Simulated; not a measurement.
# AlH (singlet): correlated methods under varied settings at distance Al1–H2 = 1.819 Å

Aim: run AlH (singlet) at one geometry under a spread of methods and options, and see what each costs and gives.

Program: an electronic-structure code, Gaussian basis. Level of theory: the settings change from run to run. These are calculated values, not measurements.

17 further runs of the same task are left out: 10 that didn't finish, 7 set aside as unsound or not needed.

## Step 1: The geometry

The geometry derives from a PBE0/def2-TZVP stationary point (not a proven minimum). One bond is set to the value named and the two fragments are kept rigid.

2 atoms, charge 0, spin multiplicity 1.

Atoms are counted from 1 here; the program's logs count them from 0.

Bond lengths: Al1–H2 1.819 Å.

## Step 2: BCCD(T) on RHF/6-31G*

The input, in.yaml:

```yaml
crystal:
  periodic: [false, false, false]
  atoms:
    - {symbol: Al, position_ang: [0.000000, 0.000000, 0.000000]}
    - {symbol: H, position_ang: [0.000000, 0.000000, 1.819000]}
basis:
  gaussian: {orbitals: "6-31G*", point_charges: [{charge: 1.00, position_ang: [4.689, -0.470, -0.327]}]}
magnetization: {spin_polarized: false}
correlation: {method: bccd_t, electrons: outside_noble_gas}
scf: {lower_state_search: off}
```

On the command line:

```
$ dft run in.yaml --threads 1 --pin off --events-out ev --progress --plain --max-ram 2393MiB
```

What it wrote, cut to the lines that bear on the results:

```text
Functional definition: HF
  name "HF"
  cite "Fock, Z. Phys. 61, 126 (1930) doi:10.1007/BF01340294"
  parent pbe
[...]
197 factors; integrals over basis functions are off by at most 8.0e-4 eV
[...]
mean field -6596.91522017 eV, -242.4321627917 hartree, gradient 6.8e-7 eV, S^2 0.000000; 0 other end points of the search recorded, 0 dependent functions left out
5 core orbitals not correlated: weight in the atoms' cores, before any rotation towards them, 1.000 or more for the frozen orbitals, at most 0.000 for the correlated occupied ones
reference -6596.91522017 eV, -242.4321627917 hartree; 2, 2 occupied and 14, 14 virtual orbitals, 197 factors
second order -1.15728370 eV of doubles, -0.00000000 eV of singles
cycle   1  -1.49058830 eV  change   -3.3e-1 eV  update   6.7e-2
[...]
cycle  10  -1.70346496 eV  change    2.3e-6 eV  update   4.1e-6
perturbative correction -0.02666265 eV, -0.0009798342 hartree
Total energy: -6598.64534779 eV, -242.4957438087 hartree
Checks for a lower state left out: stability, starts, cluster_reference, orbital_swaps, neighbouring_geometries, increment
```

It took 0.12 s on 1 thread of Arm Neoverse V2, shared host.

From the report: correlation -1.7301 eV; largest double amplitude 0.08.

## Step 3: MRCISD+Q(relaxed)(2,3)/6-31G

The input, in.yaml:

```yaml
crystal:
  periodic: [false, false, false]
  atoms:
    - {symbol: Al, position_ang: [0.000000, 0.000000, 0.000000]}
    - {symbol: H, position_ang: [0.000000, 0.000000, 1.819000]}
basis:
  gaussian: {orbitals: 6-31G, point_charges: [{charge: 1.00, position_ang: [4.659, -0.381, -0.031]}]}
correlation: {method: fic_mrcisd_q_relaxed, electrons: all, active_space: {window: {electrons: 2, orbitals: 3}}}
```

Launched as before.

What it wrote, cut to the lines that bear on the results:

```text
Functional definition: HF
  name "HF"
  cite "Fock, Z. Phys. 61, 126 (1930) doi:10.1007/BF01340294"
  parent pbe
[...]
170 factors; integrals over basis functions are off by at most 1.5e-4 eV
[...]
mean field -6596.64460183 eV, -242.4222177511 hartree, gradient 5.6e-6 eV, S^2 0.000000; 0 other end points of the search recorded, 0 dependent functions left out; unrestricted orbitals would lower it
reference -6596.64460183 eV, -242.4222177511 hartree; 7, 7 occupied and 8, 8 virtual orbitals, 170 factors
state -6597.25520966 eV, -242.4446571748 hartree
contracted CI cycle   1: correlation 0.00000000 eV, 0.0000000000 hartree, residual 6.30e0 eV
contracted CI cycle   2: correlation -0.72037314 eV, -0.0264732246 hartree, residual 2.04e0 eV
contracted CI cycle   3: correlation -0.78054164 eV, -0.0286843761 hartree, residual 6.37e-1 eV
contracted CI cycle   4: correlation -0.78922928 eV, -0.0290036409 hartree, residual 2.43e-1 eV
[...]
contracted CI cycle   5: correlation -0.87986235 eV, -0.0323343448 hartree, residual 1.84e-1 eV
contracted CI cycle   6: correlation -0.88064185 eV, -0.0323629912 hartree, residual 1.13e-1 eV
contracted CI cycle   7: correlation -0.88093125 eV, -0.0323736264 hartree, residual 4.63e-2 eV
contracted CI cycle   8: correlation -0.88098828 eV, -0.0323757221 hartree, residual 2.08e-2 eV
contracted CI cycle   9: correlation -0.88099777 eV, -0.0323760709 hartree, residual 8.16e-3 eV
contracted CI cycle  10: correlation -0.88100002 eV, -0.0323761537 hartree, residual 4.12e-3 eV
contracted CI cycle  11: correlation -0.88100040 eV, -0.0323761676 hartree, residual 1.66e-3 eV
state -6597.16638226 eV, -242.4413928281 hartree; corrected -6598.09519412 eV, -242.4755260343 hartree
state -6597.16638226 eV, -242.4413928281 hartree; corrected -6598.09519412 eV, -242.4755260343 hartree
WARN: the results are in doubt because another end's mean lies 0.089 eV lower, and its corrected mean 0.025 eV higher
Total energy: -6598.09519412 eV, -242.4755260343 hartree
In doubt: another end's mean lies 0.089 eV lower, and its corrected mean 0.025 eV higher
```

Wall time 0.33 s (1 thread of Arm Neoverse V2, shared host).

From the report: 9 determinants; active occupations 1.96, 0.04, 0.00. Mind the lines of doubt at the end of the log.

## Step 4: BCCD on RHF/cc-pVQZ

The input, in.yaml:

```yaml
crystal:
  periodic: [false, false, false]
  atoms:
    - {symbol: Al, position_ang: [0.000000, 0.000000, 0.000000]}
    - {symbol: H, position_ang: [0.000000, 0.000000, 1.819000]}
basis:
  gaussian: {orbitals: cc-pVQZ}
magnetization: {spin_polarized: false}
hamiltonian: {pseudopotentials: {relativity: none}}
correlation: {method: bccd, electrons: outside_noble_gas}
scf: {lower_state_search: light}
```

The command is unchanged.

What it wrote, cut to the lines that bear on the results:

```text
Functional definition: HF
  name "HF"
  cite "Fock, Z. Phys. 61, 126 (1930) doi:10.1007/BF01340294"
  parent pbe
[...]
520 factors; integrals over basis functions are off by at most 1.3e-3 eV
[...]
mean field -6597.64822080 eV, -242.4591000678 hartree, gradient 4.6e-6 eV, S^2 0.000000; 0 other end points of the search recorded, 0 dependent functions left out; unrestricted orbitals would lower it
5 core orbitals not correlated: weight in the atoms' cores, before any rotation towards them, 1.000 or more for the frozen orbitals, at most 0.000 for the correlated occupied ones
reference -6597.64822080 eV, -242.4591000678 hartree; 2, 2 occupied and 82, 82 virtual orbitals, 520 factors
second order -1.79093971 eV of doubles, -0.00000000 eV of singles
cycle   1  -2.10520033 eV  change   -3.1e-1 eV  update   6.4e-2
[...]
cycle  10  -2.31286517 eV  change    6.9e-7 eV  update   2.1e-6
Total energy: -6599.96108597 eV, -242.5440962950 hartree
```

It took 1.3 s on 1 thread of Arm Neoverse V2, shared host.

From the report: correlation -2.3129 eV; largest double amplitude 0.07.

## Step 5: NEVPT4(SD)(2,2)/cc-pVDZ

The input, in.yaml:

```yaml
crystal:
  periodic: [false, false, false]
  atoms:
    - {symbol: Al, position_ang: [0.000000, 0.000000, 0.000000]}
    - {symbol: H, position_ang: [0.000000, 0.000000, 1.819000]}
basis:
  gaussian: {orbitals: cc-pVDZ, point_charges: [{charge: -1.00, position_ang: [3.808, 0.066, -0.748]}]}
correlation: {method: fic_nevpt4_sd, electrons: valence, active_space: {window: {electrons: 2, orbitals: 2}}}
scf: {lower_state_search: full}
```

The command is unchanged.

What it wrote, cut to the lines that bear on the results:

```text
Functional definition: HF
  name "HF"
  cite "Fock, Z. Phys. 61, 126 (1930) doi:10.1007/BF01340294"
  parent pbe
[...]
224 factors; integrals over basis functions are off by at most 1.2e-3 eV
[...]
mean field -6597.78534804 eV, -242.4641394008 hartree, gradient 9.0e-7 eV, S^2 0.000000; 0 other end points of the search recorded, 0 dependent functions left out; unrestricted orbitals would lower it
reference -6597.78534804 eV, -242.4641394008 hartree; 7, 7 occupied and 16, 16 virtual orbitals, 224 factors
state -6598.25971254 eV, -242.4815719746 hartree
state -6598.25971254 eV, -242.4815719746 hartree; corrected -6599.67340829 eV, -242.5335243354 hartree
state -6598.20042071 eV, -242.4793930402 hartree
state -6598.20042071 eV, -242.4793930402 hartree; corrected -6599.70467455 eV, -242.5346733492 hartree
state -6598.20042071 eV, -242.4793930402 hartree; corrected -6599.70467455 eV, -242.5346733492 hartree
WARN: the results are in doubt because another end's mean lies 0.059 eV lower, and its corrected mean 0.031 eV higher
Total energy: -6599.70467455 eV, -242.5346733492 hartree
In doubt: another end's mean lies 0.059 eV lower, and its corrected mean 0.031 eV higher
```

Run time: 0.27 s. Hardware: 1 thread of Arm Neoverse V2, shared host.

From the report: 4 determinants; active occupations 1.97, 0.03. The program marks this result as in doubt; its last lines say why.

## Step 6: NEVPT4(SD)(4,6)/cc-pVDZ

The input, in.yaml:

```yaml
crystal:
  periodic: [false, false, false]
  atoms:
    - {symbol: Al, position_ang: [0.000000, 0.000000, 0.000000]}
    - {symbol: H, position_ang: [0.000000, 0.000000, 1.819000]}
basis:
  gaussian: {orbitals: cc-pVDZ}
correlation: {method: fic_nevpt4_sd, electrons: outside_noble_gas, active_space: {window: {electrons: 4, orbitals: 6}, states: [{multiplicity: 1, weights: [1, 0.5]}, {multiplicity: 3, weights: [1]}], root: 1}}
```

The command is unchanged.

What it wrote, cut to the lines that bear on the results:

```text
Functional definition: HF
  name "HF"
  cite "Fock, Z. Phys. 61, 126 (1930) doi:10.1007/BF01340294"
  parent pbe
[...]
400 factors; integrals over basis functions are off by at most 1.4e-7 eV
[...]
mean field -6597.39985872 eV, -242.4499729299 hartree, gradient 1.1e-6 eV, S^2 0.000000; 0 other end points of the search recorded, 0 dependent functions left out; unrestricted orbitals would lower it
reference -6597.39985872 eV, -242.4499729299 hartree; 7, 7 occupied and 16, 16 virtual orbitals, 400 factors
state -6598.65241522 eV, -242.4960035322 hartree
state -6595.56416402 eV, -242.3825123937 hartree
state -6598.65241522 eV, -242.4960035322 hartree; corrected -6599.39924570 eV, -242.5234490462 hartree
state -6595.56416402 eV, -242.3825123937 hartree; corrected -6596.54065012 eV, -242.4183975960 hartree
state -6596.77047122 eV, -242.4268433658 hartree
state -6596.77047122 eV, -242.4268433658 hartree; corrected -6597.51130213 eV, -242.4540683995 hartree
Total energy: -6596.54065012 eV, -242.4183975960 hartree
```

It took 1.3 s on 1 thread of Arm Neoverse V2, shared host.

From the report: 117 determinants; active occupations (of the averaged states) 1.93, 1.36, 0.61, 0.04, 0.04, 0.01.

## Step 7: CCSDT on RHF/6-31++G**

The input, in.yaml:

```yaml
crystal:
  periodic: [false, false, false]
  atoms:
    - {symbol: Al, position_ang: [0.000000, 0.000000, 0.000000]}
    - {symbol: H, position_ang: [0.000000, 0.000000, 1.819000]}
basis:
  gaussian: {orbitals: "6-31++G**"}
magnetization: {spin_polarized: false}
correlation: {method: ccsdt, electrons: all}
scf: {lower_state_search: off}
output: {forces: true}
```

The command is unchanged.

What it wrote, cut to the lines that bear on the results:

```text
Functional definition: HF
  name "HF"
  cite "Fock, Z. Phys. 61, 126 (1930) doi:10.1007/BF01340294"
  parent pbe
[...]
420 factors; integrals over basis functions are off by at most 2.1e-7 eV
[...]
mean field -6597.00426918 eV, -242.4354352823 hartree, gradient 2.6e-6 eV, S^2 0.000000; 0 other end points of the search recorded, 0 dependent functions left out; unrestricted orbitals would lower it
reference -6597.00426918 eV, -242.4354352823 hartree; 7, 7 occupied and 22, 22 virtual orbitals, 420 factors
second order -1.60268352 eV of doubles, -0.00000000 eV of singles
cycle   1  -1.93050297 eV  change   -3.3e-1 eV  update   6.6e-2
[...]
cycle  11  -2.18221964 eV  change   -1.1e-7 eV  update   4.2e-7
[...]
Total energy: -6599.18648882 eV, -242.5156303750 hartree
Atom 0 at     0.000000     0.000000     0.000000 Å, force     0.000000    -0.000000     1.248266 eV/Å
Atom 1 at     0.000000     0.000000     1.819000 Å, force     0.000000     0.000000    -1.248266 eV/Å
Dipole moment:     0.000000     0.000000    -0.180091 e Å
Checks for a lower state left out: starts, cluster_reference, orbital_swaps, neighbouring_geometries, increment
```

Wall time 7.5 s (1 thread of Arm Neoverse V2, shared host).

From the report: correlation -2.1822 eV; T1 0.009; largest double amplitude 0.07.

## Step 8: CCSDTQ on RHF/6-31G*

The input, in.yaml:

```yaml
crystal:
  periodic: [false, false, false]
  atoms:
    - {symbol: Al, position_ang: [0.000000, 0.000000, 0.000000]}
    - {symbol: H, position_ang: [0.000000, 0.000000, 1.819000]}
basis:
  gaussian: {orbitals: "6-31G*", fitting: {mean_field: def2-universal-jkfit}}
magnetization: {spin_polarized: false}
correlation: {method: ccsdtq, electrons: valence}
accuracy: high
```

Launched as before.

What it wrote, cut to the lines that bear on the results:

```text
Functional definition: HF
  name "HF"
  cite "Fock, Z. Phys. 61, 126 (1930) doi:10.1007/BF01340294"
  parent pbe
[...]
146 factors; integrals over basis functions are off by at most 1.2e-1 eV
[...]
mean field -6596.94724103 eV, -242.4333395365 hartree, gradient 8.6e-9 eV, S^2 0.000000; 0 other end points of the search recorded, 0 dependent functions left out; unrestricted orbitals would lower it
5 core orbitals not correlated: weight in the atoms' cores, before any rotation towards them, 1.000 or more for the frozen orbitals, at most 0.000 for the correlated occupied ones
reference -6596.94724103 eV, -242.4333395365 hartree; 2, 2 occupied and 14, 14 virtual orbitals, 146 factors
second order -1.15313550 eV of doubles, -0.00000000 eV of singles
cycle   1  -1.48165211 eV  change   -3.3e-1 eV  update   6.8e-2
[...]
cycle  19  -1.73703366 eV  change  -6.0e-11 eV  update  2.7e-10
Total energy: -6598.68427469 eV, -242.4971743459 hartree
```

It took 0.51 s on 1 thread of Arm Neoverse V2, shared host.

From the report: correlation -1.7370 eV; T1 0.018; largest double amplitude 0.08.

## Step 9: CCSD on UHF/def2-mTZVP

The input, in.yaml:

```yaml
crystal:
  periodic: [false, false, false]
  atoms:
    - {symbol: Al, position_ang: [0.000000, 0.000000, 0.000000]}
    - {symbol: H, position_ang: [0.000000, 0.000000, 1.819000]}
basis:
  gaussian: {orbitals: def2-mTZVP}
magnetization: {spin_polarized: true, initial_magnetization: 0}
correlation: {method: ccsd, electrons: outside_noble_gas, diis_vectors: 4}
accuracy: high
```

Launched as before.

What it wrote, cut to the lines that bear on the results:

```text
Functional definition: HF
  name "HF"
  cite "Fock, Z. Phys. 61, 126 (1930) doi:10.1007/BF01340294"
  parent pbe
[...]
373 factors; integrals over basis functions are off by at most 3.6e-9 eV
[...]
mean field -6597.35866128 eV, -242.4484589517 hartree, gradient 2.5e-8 eV, S^2 0.000000; 3 other end points of the search recorded, 0 dependent functions left out
determinant -6597.35866128 eV, -242.4484589517 hartree, with singles and doubles -6598.96362345 eV, -242.5074402238 hartree
determinant -6595.41842637 eV, -242.3771566338 hartree, with singles and doubles -6596.73033346 eV, -242.4253683302 hartree
5 core orbitals not correlated: weight in the atoms' cores, before any rotation towards them, 1.000 or more for the frozen orbitals, at most 0.000 for the correlated occupied ones
reference -6597.35866128 eV, -242.4484589517 hartree; 2, 2 occupied and 18, 18 virtual orbitals, 373 factors
second order -1.08255113 eV of doubles, -0.00000000 eV of singles
cycle   1  -1.59045105 eV  change   -3.2e-2 eV  update   1.6e-2
[...]
cycle  20  -1.60265202 eV  change  -7.9e-11 eV  update  1.8e-10
Total energy: -6598.96131330 eV, -242.5073553272 hartree
```

Wall time 0.36 s (1 thread of Arm Neoverse V2, shared host).

From the report: ⟨S²⟩ of the determinant 0.000 (pure singlet: 0.00); correlation -1.6027 eV; T1 0.017; largest double amplitude 0.08.

## Step 10: CCSDT(Q)/B on RHF/cc-pVDZ

The input, in.yaml:

```yaml
crystal:
  periodic: [false, false, false]
  atoms:
    - {symbol: Al, position_ang: [0.000000, 0.000000, 0.000000]}
    - {symbol: H, position_ang: [0.000000, 0.000000, 1.819000]}
basis:
  gaussian: {orbitals: cc-pVDZ, fitting: {mean_field: def2-universal-jkfit}}
magnetization: {spin_polarized: false}
correlation: {method: ccsdt_q_b, electrons: outside_noble_gas, diis_vectors: 4}
scf: {lower_state_search: light}
```

The command is unchanged.

What it wrote, cut to the lines that bear on the results:

```text
Functional definition: HF
  name "HF"
  cite "Fock, Z. Phys. 61, 126 (1930) doi:10.1007/BF01340294"
  parent pbe
[...]
146 factors; integrals over basis functions are off by at most 4.5e-1 eV
[...]
mean field -6597.40073073 eV, -242.4500049755 hartree, gradient 2.9e-6 eV, S^2 0.000000; 0 other end points of the search recorded, 0 dependent functions left out; unrestricted orbitals would lower it
5 core orbitals not correlated: weight in the atoms' cores, before any rotation towards them, 1.000 or more for the frozen orbitals, at most 0.000 for the correlated occupied ones
reference -6597.40073073 eV, -242.4500049755 hartree; 2, 2 occupied and 16, 16 virtual orbitals, 146 factors
second order -1.40292373 eV of doubles, -0.00000000 eV of singles
cycle   1  -1.78715841 eV  change   -3.8e-1 eV  update   6.9e-2
[...]
cycle  13  -2.04917370 eV  change   -3.8e-7 eV  update   9.7e-8
perturbative correction -0.00085762 eV, -0.0000315168 hartree
Total energy: -6599.45076204 eV, -242.5253422367 hartree
```

It took 0.18 s on 1 thread of Arm Neoverse V2, shared host.

From the report: correlation -2.0500 eV; T1 0.014; largest double amplitude 0.09.

## Step 11: The runs in one table

 † marks a result that the program doubts.

| level | correlated | functions | energy (eV) | time |
| --- | --- | --- | --- | --- |
| BCCD(T) on RHF/6-31G* (beside a point charge) | outside noble gas | 21 | -6598.6453 | 0.12 s |
| MRCISD+Q(relaxed)(2,3)/6-31G (beside a point charge) † | all | 15 | -6598.0952 | 0.33 s |
| BCCD on RHF/cc-pVQZ | outside noble gas | 89 | -6599.9611 | 1.3 s |
| NEVPT4(SD)(2,2)/cc-pVDZ (beside a point charge) † | valence | 23 | -6599.7047 | 0.27 s |
| NEVPT4(SD)(4,6)/cc-pVDZ (excited root 1 of an average) | outside noble gas | 23 | -6596.5407 | 1.3 s |
| CCSDT on RHF/6-31++G** | all | 29 | -6599.1865 | 7.5 s |
| CCSDTQ on RHF/6-31G* | valence | 21 | -6598.6843 | 0.51 s |
| CCSD on UHF/def2-mTZVP | outside noble gas | 25 | -6598.9613 | 0.36 s |
| CCSDT(Q)/B on RHF/cc-pVDZ | outside noble gas | 23 | -6599.4508 | 0.18 s |

## Step 12: Summary of results

| quantity | value |
| --- | --- |
| runs | 9 |
| quickest | BCCD(T) on RHF/6-31G* (beside a point charge), 0.12 s |
| slowest | CCSDT on RHF/6-31++G**, 7.5 s |

In words: Total energies in different bases, with other cores or another treatment of relativity can't be set against each other. CCSDT on RHF/6-31++G** took 63 times as long as BCCD(T) on RHF/6-31G* (beside a point charge); the jobs differ in more than the method.
